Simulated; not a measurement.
## Property card for Ir

Ir:
```cif
data_Ir4
_chemical_formula_sum 'Ir4'
_space_group_name_H-M_alt 'Fm-3m'
_space_group_IT_number 225
_space_group_name_Hall '-F 4 2 3'
_cell_length_a 3.84023
_cell_length_b 3.84023
_cell_length_c 3.84023
_cell_angle_alpha 90.000
_cell_angle_beta 90.000
_cell_angle_gamma 90.000
loop_
_atom_site_label
_atom_site_type_symbol
_atom_site_symmetry_multiplicity
_atom_site_Wyckoff_symbol
_atom_site_fract_x
_atom_site_fract_y
_atom_site_fract_z
_atom_site_occupancy
Ir1 Ir 4 a 0.00000 0.00000 0.00000 1
```
(The calculation used a cell of 1 atom; values per cell refer to that cell.)

Space group Fm-3m (No. 225), fcc (Cu type); conventional cell a = b = c = 3.8402 Å, α = β = γ = 90.00°.

Method: the unnamed program at the PBE+D3(BJ) level (PAW). Structure relaxed to zero pressure with the same functional. Other levels are named where they apply.

### Cell and energy

| Quantity | Value |
|---|---|
| Volume per atom | 14.16 Å³ |
| Density | 22.54 g/cm³ |

### Electronic structure

| Item | Result |
|---|---|
| Electronic character | metallic (no gap) |
| Density of states at the Fermi level | 0.90 states/eV per atom (mean over ±0.08 eV) |

Measured values beside these (the calculation is for a static lattice, so differences also hold thermal and zero-point effects unless the basis says static lattice):

| quantity | measured | PBE+D3(BJ) | basis and source |
|---|---|---|---|
| a (Å) | 3.831 | 3.840 | static lattice; 0 K; static lattice: zero-point anharmonic expansion removed; as given in Daniel Mejia-Rodriguez, S. B. Trickey, Physical review. B. (2018), arXiv:1807.09216 |

The PBE+D3(BJ) relaxation kept the symmetry of its start. The run is not spin-polarised. The pairwise dispersion correction was not fitted to metals. Scalar-relativistic: spin–orbit coupling is off unless named, which matters more the heavier the elements.

Potentials: the earlier of the program's two PAW sets.
